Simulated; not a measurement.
**CH (doublet): from Hartree-Fock to the top rungs at distance C1–H2 = 2.074 Å, cc-pVTZ**

Aim: climb from Hartree-Fock through coupled cluster and multireference methods for CH (doublet) at one geometry and basis, and see what each rung misses.

The runs use an electronic-structure code, Gaussian basis; cc-pVTZ, core rule «outside noble gas», up to 1 orbitals frozen.

The runs, in order: UHF; CCSD(T) on ROHF; CCSD(T) on UHF; BCCD(T) on ROHF; CISD; CCSDT(Q) on ROHF; CCSDT(Q) on UHF; CASSCF and MRCISD+Q, 3 electrons in 3 orbitals; CASSCF and NEVPT2, 3 electrons in 3 orbitals; CASSCF and MRCISD+Q, 5 electrons in 5 orbitals; CASSCF and MRCISD+Q(relaxed), 5 electrons in 5 orbitals; CASSCF and NEVPT2, 5 electrons in 5 orbitals; Full CI.

16 further runs of the same task are left out: 1 for a known fault of the program, 10 that didn't finish, 5 set aside as unsound or not needed.

## 1. The system

The geometry derives from a PBE0/def2-TZVP stationary point (not a proven minimum). One bond is set to the value named and the two fragments are kept rigid.

2 atoms, charge 0, spin multiplicity 2.

Atoms are counted from 1 here; the program's logs count them from 0.

No contacts short enough for the rule that draws bonds.

In the tables R marks a restricted open-shell determinant and U an unrestricted one; 'pair' is the active space of 3 electrons in 3 orbitals; 'valence' is the active space of 5 electrons in 5 orbitals; energies count from the table's Hartree-Fock row.

## 2. UHF

File in.yaml:

```yaml
crystal:
  periodic: [false, false, false]
  atoms:
    - {symbol: C, position_ang: [0.000000, 0.000000, 0.000000]}
    - {symbol: H, position_ang: [0.000000, 0.000000, 2.074000]}
basis:
  gaussian: {orbitals: cc-pVTZ}
magnetization: {spin_polarized: true, initial_magnetization: 1}
hamiltonian: {xc: hf}
output: {orbitals: {seedname: orbitals}}
```

On the command line:

```bash
$ dft run in.yaml --threads 1 --pin off --events-out ev --progress --plain --max-ram 2393MiB
```

Output:

```text
Functional definition: HF
  name "HF"
  cite "Fock, Z. Phys. 61, 126 (1930) doi:10.1007/BF01340294"
  parent pbe
  exchange = exact_x
  correlation = 0
277 factors; their error is unknown
mean field evaluation 1: about -1036.8007 eV, gradient 1.0e1 eV
mean field evaluation 2: about -1037.7825 eV, gradient 5.3e0 eV
mean field evaluation 4: about -1038.0946 eV, gradient 1.7e0 eV
mean field evaluation 8: about -1038.0946 eV, gradient 1.7e0 eV
mean field evaluation 16: about -1039.3450 eV, gradient 2.4e-5 eV
mean field evaluation 32: about -1039.3450 eV, gradient 1.3e-6 eV
mean field evaluation 64: about -1038.1387 eV, gradient 5.9e0 eV
mean field evaluation 96: about -1039.1299 eV, gradient 3.3e-3 eV
mean field evaluation 128: about -1038.2838 eV, gradient 2.3e0 eV
mean field -1039.34497416 eV, -38.1952233070 hartree, gradient 5.1e-6 eV, S^2 1.559159; 6 other end points of the search recorded, 0 dependent functions left out
reference -1039.34497416 eV, -38.1952233070 hartree; 4, 3 occupied and 40, 41 virtual orbitals, 277 factors
Total energy: -1039.34497416 eV, -38.1952233070 hartree
```

It took 0.27 s on 1 thread of Arm Neoverse V1, shared host.

From the report: ⟨S²⟩ of the determinant 1.559 (pure doublet: 0.75). The determinant is far from a pure spin state, so its energy mixes those of several spin states (harmless only where they are near-degenerate, as at dissociation).

## 3. CCSD(T) on ROHF

File in.yaml:

```yaml
crystal:
  periodic: [false, false, false]
  atoms:
    - {symbol: C, position_ang: [0.000000, 0.000000, 0.000000]}
    - {symbol: H, position_ang: [0.000000, 0.000000, 2.074000]}
basis:
  gaussian: {orbitals: cc-pVTZ}
magnetization: {spin_polarized: false, initial_magnetization: 1}
correlation: {method: ccsd_t, electrons: outside_noble_gas}
```

Same command.

Output, cut to the lines that bear on the results:

```text
Functional definition: HF
  name "HF"
  cite "Fock, Z. Phys. 61, 126 (1930) doi:10.1007/BF01340294"
  parent pbe
[...]
244 factors; integrals over basis functions are off by at most 1.0e-3 eV
[...]
mean field -1037.82039546 eV, -38.1391960734 hartree, gradient 2.1e-6 eV, S^2 0.750000; 6 other end points of the search recorded, 0 dependent functions left out
[...]
determinant -1037.82039546 eV, -38.1391960734 hartree, with singles and doubles -1042.34030224 eV, -38.3052995835 hartree
determinant -1036.76207284 eV, -38.1003034343 hartree, with singles and doubles -1040.12674765 eV, -38.2239529531 hartree
determinant -1036.41285363 eV, -38.0874698651 hartree, with singles and doubles -1039.90518682 eV, -38.2158107425 hartree
determinant -1037.51352394 eV, -38.1279187529 hartree, with singles and doubles -1042.34803682 eV, -38.3055838241 hartree
determinant -1037.51352394 eV, -38.1279187529 hartree, with singles and doubles -1042.23532387 eV, -38.3014416998 hartree
determinant -1037.82039546 eV, -38.1391960734 hartree, with singles and doubles -1042.24061780 eV, -38.3016362481 hartree
unrestricted determinant -1039.34499203 eV, -38.1952239639 hartree, S^2 1.5592
1 core orbitals not correlated: weight in the atoms' cores, before any rotation towards them, 1.000 or more for the frozen orbitals, at most 0.000 for the correlated occupied ones
reference -1037.82039546 eV, -38.1391960734 hartree; 3, 2 occupied and 40, 41 virtual orbitals, 244 factors
second order -3.16204105 eV of doubles, -0.08437132 eV of singles
cycle   1  -4.42021944 eV  change    2.9e-6 eV  update   1.9e-6
[...]
cycle   3  -4.42021332 eV  change    8.3e-7 eV  update   6.5e-7
perturbative correction -0.21984792 eV, -0.0080792622 hartree
Total energy: -1042.46045671 eV, -38.3097151789 hartree
```

Run time: 1.8 s. Hardware: 1 thread of Arm Neoverse V1, shared host.

From the report: correlation -4.6401 eV; T1 0.063; largest double amplitude 0.30.

## 4. CCSD(T) on UHF

in.yaml: that of step 3 with these lines changed.

```diff
@@ -7,3 +7,3 @@
   gaussian: {orbitals: cc-pVTZ}
-magnetization: {spin_polarized: false, initial_magnetization: 1}
+magnetization: {spin_polarized: true, initial_magnetization: 1}
 correlation: {method: ccsd_t, electrons: outside_noble_gas}
```

The command is unchanged.

Output, cut to the lines that bear on the results:

```text
Functional definition: HF
  name "HF"
  cite "Fock, Z. Phys. 61, 126 (1930) doi:10.1007/BF01340294"
  parent pbe
[...]
244 factors; integrals over basis functions are off by at most 1.0e-3 eV
[...]
mean field -1039.34499203 eV, -38.1952239639 hartree, gradient 9.1e-7 eV, S^2 1.559159; 18 other end points of the search recorded, 0 dependent functions left out
determinant -1039.34499203 eV, -38.1952239639 hartree, with singles and doubles -1042.25173039 eV, -38.3020446283 hartree
determinant -1039.13594319 eV, -38.1875415607 hartree, with singles and doubles -1041.64743807 eV, -38.2798372949 hartree
determinant -1038.85956871 eV, -38.1773849860 hartree, with singles and doubles -1042.02865195 eV, -38.2938466468 hartree
determinant -1038.59961315 eV, -38.1678317953 hartree, with singles and doubles -1041.25926221 eV, -38.2655720952 hartree
[...]
determinant -1036.47296308 eV, -38.0896788467 hartree, with singles and doubles -1039.94915504 eV, -38.2174265449 hartree
determinant -1039.34499203 eV, -38.1952239639 hartree, with singles and doubles -1042.24727040 eV, -38.3018807267 hartree
determinant -1038.85956871 eV, -38.1773849860 hartree, with singles and doubles -1042.09600611 eV, -38.2963218666 hartree
determinant -1037.93712865 eV, -38.1434859389 hartree, with singles and doubles -1042.33735262 eV, -38.3051911871 hartree
1 core orbitals not correlated: weight in the atoms' cores, before any rotation towards them, 1.000 or more for the frozen orbitals, at most 0.000 for the correlated occupied ones
reference -1039.34499203 eV, -38.1952239639 hartree; 3, 2 occupied and 40, 41 virtual orbitals, 244 factors
second order -2.00964255 eV of doubles, -0.00000000 eV of singles
cycle   1  -2.90227730 eV  change    1.1e-6 eV  update   2.0e-6
perturbative correction -0.15346417 eV, -0.0056397043 hartree
Total energy: -1042.40073351 eV, -38.3075203919 hartree
```

Run time: 2.7 s. Hardware: 1 thread of Arm Neoverse V1, shared host.

From the report: ⟨S²⟩ of the determinant 1.559 (pure doublet: 0.75); correlation -3.0557 eV; T1 0.083; largest double amplitude 0.24. The determinant is far from a pure spin state, so its energy mixes those of several spin states (harmless only where they are near-degenerate, as at dissociation).

## 5. BCCD(T) on ROHF

File in.yaml:

```yaml
crystal:
  periodic: [false, false, false]
  atoms:
    - {symbol: C, position_ang: [0.000000, 0.000000, 0.000000]}
    - {symbol: H, position_ang: [0.000000, 0.000000, 2.074000]}
basis:
  gaussian: {orbitals: cc-pVTZ}
magnetization: {spin_polarized: false, initial_magnetization: 1}
correlation: {method: bccd_t, electrons: outside_noble_gas}
```

Same command.

Output, cut to the lines that bear on the results:

```text
Functional definition: HF
  name "HF"
  cite "Fock, Z. Phys. 61, 126 (1930) doi:10.1007/BF01340294"
  parent pbe
[...]
244 factors; integrals over basis functions are off by at most 1.0e-3 eV
[...]
mean field -1037.82039546 eV, -38.1391960734 hartree, gradient 2.1e-6 eV, S^2 0.750000; 6 other end points of the search recorded, 0 dependent functions left out
[...]
determinant -1037.82039546 eV, -38.1391960734 hartree, with singles and doubles -1042.34030224 eV, -38.3052995835 hartree
determinant -1036.76207284 eV, -38.1003034343 hartree, with singles and doubles -1040.12674765 eV, -38.2239529531 hartree
determinant -1036.41285363 eV, -38.0874698651 hartree, with singles and doubles -1039.90518682 eV, -38.2158107425 hartree
determinant -1037.51352394 eV, -38.1279187529 hartree, with singles and doubles -1042.34803682 eV, -38.3055838241 hartree
determinant -1037.51352394 eV, -38.1279187529 hartree, with singles and doubles -1042.23532387 eV, -38.3014416998 hartree
determinant -1037.82039546 eV, -38.1391960734 hartree, with singles and doubles -1042.24061780 eV, -38.3016362481 hartree
unrestricted determinant -1039.34499203 eV, -38.1952239639 hartree, S^2 1.5592
1 core orbitals not correlated: weight in the atoms' cores, before any rotation towards them, 1.000 or more for the frozen orbitals, at most 0.000 for the correlated occupied ones
reference -1037.82039546 eV, -38.1391960734 hartree; 3, 2 occupied and 40, 41 virtual orbitals, 244 factors
second order -3.16204105 eV of doubles, -0.08437132 eV of singles
cycle   1  -4.43679543 eV  change   -1.7e-2 eV  update   3.5e-2
[...]
cycle  15  -4.43269247 eV  change    2.7e-6 eV  update   3.0e-6
perturbative correction -0.18787443 eV, -0.0069042579 hartree
Total energy: -1042.44096237 eV, -38.3089987751 hartree
```

It took 2.1 s on 1 thread of Arm Neoverse V1, shared host.

From the report: correlation -4.6206 eV; largest double amplitude 0.27.

## 6. CISD

in.yaml: that of step 5 with these lines changed.

```diff
@@ -8,2 +8,2 @@
 magnetization: {spin_polarized: false, initial_magnetization: 1}
-correlation: {method: bccd_t, electrons: outside_noble_gas}
+correlation: {active_space: {ras: {orbitals: [2, 1, 40], electrons: 5, max_holes: 2, max_particles: 2}, fixed_orbitals: true}}
```

The command is unchanged.

Output:

```text
Functional definition: HF
  name "HF"
  cite "Fock, Z. Phys. 61, 126 (1930) doi:10.1007/BF01340294"
  parent pbe
  exchange = exact_x
  correlation = 0
244 factors; integrals over basis functions are off by at most 1.0e-3 eV
mean field evaluation 1: about -1036.6232 eV, gradient 1.2e1 eV
mean field evaluation 2: about -1036.6238 eV, gradient 1.2e1 eV
mean field evaluation 4: about -1037.8037 eV, gradient 1.7e0 eV
mean field evaluation 8: about -1037.8204 eV, gradient 2.6e-4 eV
mean field evaluation 16: about -1036.7629 eV, gradient 5.8e-2 eV
mean field evaluation 32: about -1036.7620 eV, gradient 1.0e-1 eV
mean field -1037.82039546 eV, -38.1391960734 hartree, gradient 2.1e-6 eV, S^2 0.750000; 5 other end points of the search recorded, 0 dependent functions left out
reference -1037.82039546 eV, -38.1391960734 hartree; 4, 3 occupied and 40, 41 virtual orbitals, 244 factors
state -1042.01644877 eV, -38.2933981881 hartree
Total energy: -1042.01644877 eV, -38.2933981881 hartree
```

Wall time 0.75 s (1 thread of Arm Neoverse V1, shared host).

From the report: 5,083 determinants.

## 7. CCSDT(Q) on ROHF

in.yaml: that of step 6 with these lines changed.

```diff
@@ -8,2 +8,2 @@
 magnetization: {spin_polarized: false, initial_magnetization: 1}
-correlation: {active_space: {ras: {orbitals: [2, 1, 40], electrons: 5, max_holes: 2, max_particles: 2}, fixed_orbitals: true}}
+correlation: {method: ccsdt_q, electrons: outside_noble_gas}
```

Launched as before.

Output, cut to the lines that bear on the results:

```text
Functional definition: HF
  name "HF"
  cite "Fock, Z. Phys. 61, 126 (1930) doi:10.1007/BF01340294"
  parent pbe
[...]
474 factors; integrals over basis functions are off by at most 1.9e-7 eV
[...]
mean field -1037.82039112 eV, -38.1391959139 hartree, gradient 2.2e-6 eV, S^2 0.750000; 6 other end points of the search recorded, 0 dependent functions left out
[...]
determinant -1037.82039112 eV, -38.1391959139 hartree, with singles and doubles -1042.34031933 eV, -38.3053002117 hartree
determinant -1036.76208105 eV, -38.1003037361 hartree, with singles and doubles -1040.12677070 eV, -38.2239538001 hartree
determinant -1036.41286588 eV, -38.0874703153 hartree, with singles and doubles -1039.90520593 eV, -38.2158114448 hartree
determinant -1037.51352251 eV, -38.1279187004 hartree, with singles and doubles -1042.34805934 eV, -38.3055846517 hartree
determinant -1037.51352251 eV, -38.1279187004 hartree, with singles and doubles -1042.23532960 eV, -38.3014419104 hartree
determinant -1037.82039112 eV, -38.1391959139 hartree, with singles and doubles -1042.24062483 eV, -38.3016365063 hartree
unrestricted determinant -1039.34499520 eV, -38.1952240803 hartree, S^2 1.5592
1 core orbitals not correlated: weight in the atoms' cores, before any rotation towards them, 1.000 or more for the frozen orbitals, at most 0.000 for the correlated occupied ones
reference -1037.82039112 eV, -38.1391959139 hartree; 3, 2 occupied and 40, 41 virtual orbitals, 474 factors
second order -3.16207279 eV of doubles, -0.08437130 eV of singles
cycle   1  -3.82284443 eV  change   -5.7e-1 eV  update   1.1e-1
[...]
cycle  27  -4.67390221 eV  change    4.9e-7 eV  update   9.2e-8
perturbative correction -0.00811762 eV, -0.0002983171 hartree
Total energy: -1042.50241096 eV, -38.3112569693 hartree
```

Run time: 14 s. Hardware: 1 thread of Arm Neoverse V1, shared host.

From the report: correlation -4.6820 eV; T1 0.056; largest double amplitude 0.33.

## 8. CCSDT(Q) on UHF

in.yaml: that of step 7 with these lines changed.

```diff
@@ -7,3 +7,3 @@
   gaussian: {orbitals: cc-pVTZ}
-magnetization: {spin_polarized: false, initial_magnetization: 1}
+magnetization: {spin_polarized: true, initial_magnetization: 1}
 correlation: {method: ccsdt_q, electrons: outside_noble_gas}
```

The command is unchanged.

Output, cut to the lines that bear on the results:

```text
Functional definition: HF
  name "HF"
  cite "Fock, Z. Phys. 61, 126 (1930) doi:10.1007/BF01340294"
  parent pbe
[...]
474 factors; integrals over basis functions are off by at most 1.9e-7 eV
[...]
mean field -1039.34499520 eV, -38.1952240803 hartree, gradient 1.2e-6 eV, S^2 1.559160; 18 other end points of the search recorded, 0 dependent functions left out
determinant -1039.34499520 eV, -38.1952240803 hartree, with singles and doubles -1042.25173725 eV, -38.3020448805 hartree
determinant -1039.13594674 eV, -38.1875416910 hartree, with singles and doubles -1041.64744777 eV, -38.2798376515 hartree
determinant -1038.85957526 eV, -38.1773852266 hartree, with singles and doubles -1042.02866495 eV, -38.2938471246 hartree
determinant -1038.59962170 eV, -38.1678321095 hartree, with singles and doubles -1041.25927708 eV, -38.2655726417 hartree
[...]
determinant -1036.47297704 eV, -38.0896793595 hartree, with singles and doubles -1039.94917188 eV, -38.2174271639 hartree
determinant -1039.34499520 eV, -38.1952240803 hartree, with singles and doubles -1042.24727470 eV, -38.3018808846 hartree
determinant -1038.85957526 eV, -38.1773852266 hartree, with singles and doubles -1042.09601191 eV, -38.2963220797 hartree
determinant -1037.93712451 eV, -38.1434857866 hartree, with singles and doubles -1042.33736557 eV, -38.3051916629 hartree
1 core orbitals not correlated: weight in the atoms' cores, before any rotation towards them, 1.000 or more for the frozen orbitals, at most 0.000 for the correlated occupied ones
reference -1039.34499520 eV, -38.1952240803 hartree; 3, 2 occupied and 40, 41 virtual orbitals, 474 factors
second order -2.00965179 eV of doubles, -0.00000000 eV of singles
cycle   1  -2.41036179 eV  change   -4.0e-1 eV  update   6.0e-2
[...]
cycle  31  -3.14965975 eV  change    2.8e-8 eV  update   4.3e-8
perturbative correction -0.00989041 eV, -0.0003634657 hartree
Total energy: -1042.50454536 eV, -38.3113354069 hartree
```

It took 15 s on 1 thread of Arm Neoverse V1, shared host.

From the report: ⟨S²⟩ of the determinant 1.559 (pure doublet: 0.75); correlation -3.1596 eV; T1 0.117; largest double amplitude 0.36. The determinant is far from a pure spin state, so its energy mixes those of several spin states (harmless only where they are near-degenerate, as at dissociation).

## 9. CASSCF and MRCISD+Q, 3 electrons in 3 orbitals

File in.yaml:

```yaml
crystal:
  periodic: [false, false, false]
  atoms:
    - {symbol: C, position_ang: [0.000000, 0.000000, 0.000000]}
    - {symbol: H, position_ang: [0.000000, 0.000000, 2.074000]}
basis:
  gaussian: {orbitals: cc-pVTZ}
magnetization: {spin_polarized: false, initial_magnetization: 1}
correlation: {method: fic_mrcisd_q, electrons: outside_noble_gas, active_space: {window: {electrons: 3, orbitals: 3}}}
```

The command is unchanged.

Output, cut to the lines that bear on the results:

```text
Functional definition: HF
  name "HF"
  cite "Fock, Z. Phys. 61, 126 (1930) doi:10.1007/BF01340294"
  parent pbe
[...]
244 factors; integrals over basis functions are off by at most 1.0e-3 eV
[...]
mean field -1037.82039546 eV, -38.1391960734 hartree, gradient 2.1e-6 eV, S^2 0.750000; 5 other end points of the search recorded, 0 dependent functions left out
reference -1037.82039546 eV, -38.1391960734 hartree; 4, 3 occupied and 40, 41 virtual orbitals, 244 factors
state -1039.71441215 eV, -38.2087999026 hartree
contracted CI cycle   1: correlation 0.00000000 eV, 0.0000000000 hartree, residual 1.38e1 eV
contracted CI cycle   2: correlation -2.54071842 eV, -0.0933696796 hartree, residual 2.57e0 eV
contracted CI cycle   3: correlation -2.64923077 eV, -0.0973574353 hartree, residual 8.21e-1 eV
contracted CI cycle   4: correlation -2.66122093 eV, -0.0977980654 hartree, residual 2.89e-1 eV
[...]
contracted CI cycle  10: correlation -3.69573563 eV, -0.1358157795 hartree, residual 4.66e-3 eV
contracted CI cycle  11: correlation -3.69573605 eV, -0.1358157947 hartree, residual 2.15e-3 eV
contracted CI cycle  12: correlation -3.69573612 eV, -0.1358157974 hartree, residual 7.50e-4 eV
contracted CI cycle  13: correlation -3.69573613 eV, -0.1358157978 hartree, residual 2.64e-4 eV
contracted CI cycle  14: correlation -3.69573613 eV, -0.1358157978 hartree, residual 1.02e-4 eV
state -1038.40471750 eV, -38.1606695120 hartree; corrected -1042.72270438 eV, -38.3193526032 hartree
state -1038.40471750 eV, -38.1606695120 hartree; corrected -1042.72270438 eV, -38.3193526032 hartree
the orbitals are reached from a further start. From the first start the search ends at -1039.71441025 eV, -38.2087998329 hartree
WARN: the results are in doubt because another end's mean lies 1.310 eV lower, and its corrected mean 0.191 eV higher
Total energy: -1042.72270438 eV, -38.3193526032 hartree
In doubt: another end's mean lies 1.310 eV lower, and its corrected mean 0.191 eV higher
```

Run time: 1 s. Hardware: 1 thread of Arm Neoverse V1, shared host.

From the report: 2 determinants; active occupations 1.94, 1.00, 0.06. The program marks this result as in doubt; its last lines say why.

## 10. CASSCF and NEVPT2, 3 electrons in 3 orbitals

in.yaml: that of step 9 with these lines changed.

```diff
@@ -8,2 +8,2 @@
 magnetization: {spin_polarized: false, initial_magnetization: 1}
-correlation: {method: fic_mrcisd_q, electrons: outside_noble_gas, active_space: {window: {electrons: 3, orbitals: 3}}}
+correlation: {method: sc_nevpt2, electrons: outside_noble_gas, active_space: {window: {electrons: 3, orbitals: 3}}}
```

The command is unchanged.

Output, cut to the lines that bear on the results:

```text
Functional definition: HF
  name "HF"
  cite "Fock, Z. Phys. 61, 126 (1930) doi:10.1007/BF01340294"
  parent pbe
[...]
244 factors; integrals over basis functions are off by at most 1.0e-3 eV
[...]
mean field -1037.82039546 eV, -38.1391960734 hartree, gradient 2.1e-6 eV, S^2 0.750000; 5 other end points of the search recorded, 0 dependent functions left out
reference -1037.82039546 eV, -38.1391960734 hartree; 4, 3 occupied and 40, 41 virtual orbitals, 244 factors
state -1039.71441215 eV, -38.2087999026 hartree
state -1039.71441215 eV, -38.2087999026 hartree; corrected -1041.85065586 eV, -38.2873054112 hartree
state -1038.40471750 eV, -38.1606695120 hartree
state -1038.40471750 eV, -38.1606695120 hartree; corrected -1041.12860471 eV, -38.2607705208 hartree
state -1039.71441215 eV, -38.2087999026 hartree; corrected -1041.85065586 eV, -38.2873054112 hartree
Total energy: -1041.85065586 eV, -38.2873054112 hartree
```

It took 0.45 s on 1 thread of Arm Neoverse V1, shared host.

From the report: 5 determinants; active occupations 1.67, 1.00, 0.33.

(Continued in part 2 of 2.)
